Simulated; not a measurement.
A calculation on 2H WSe₂ returned lattice constant a 3.321 Å, lattice parameter c 15.107 Å, equilibrium volume per atom 24.04 Å³/atom, formation enthalpy -0.561 eV/atom.

For reference: lattice constant a 3.282 Å (measured, 300 K, no zero-point or thermal correction; as tabulated in arXiv:1605.07067); lattice parameter c 12.96 Å (measured, 300 K, no zero-point or thermal correction; as tabulated in arXiv:1605.07067).

Task: Which level of theory produced these numbers?
A) HSE06
B) rVV10
C) PBE
D) r²SCAN+rVV10

Result: C, PBE

The others give: HSE06 3.287 Å, 14.658 Å, 22.86 Å³/atom, -0.637 eV/atom; r²SCAN+rVV10 3.300 Å, 13.151 Å, 20.67 Å³/atom, -0.614 eV/atom; rVV10 3.351 Å, 13.179 Å, 21.38 Å³/atom, -0.459 eV/atom.

Unless a cell is named, each level is at its own relaxed cell (HSE06 22.86, PBE 24.04, r²SCAN+rVV10 20.67, rVV10 21.37 Å³/atom).

The crystal itself was run without spin with HSE06, r²SCAN+rVV10, rVV10, PBE; a magnetic state was not tried in these runs.

Caveats: an element that serves as reference has a cell well above its measured volume (HSE06, PBE); for a layered or molecular solid the relaxed cell lies over 5 % above the published volume, where the minimum can be shallow (HSE06, PBE, rVV10); the cell comes from a level without a dispersion term, which matters for the spacing of layers, chains or molecules (HSE06, PBE). The program's density-functional and Hartree–Fock values are scalar-relativistic unless marked +SOC, with PAW data made under PBE.
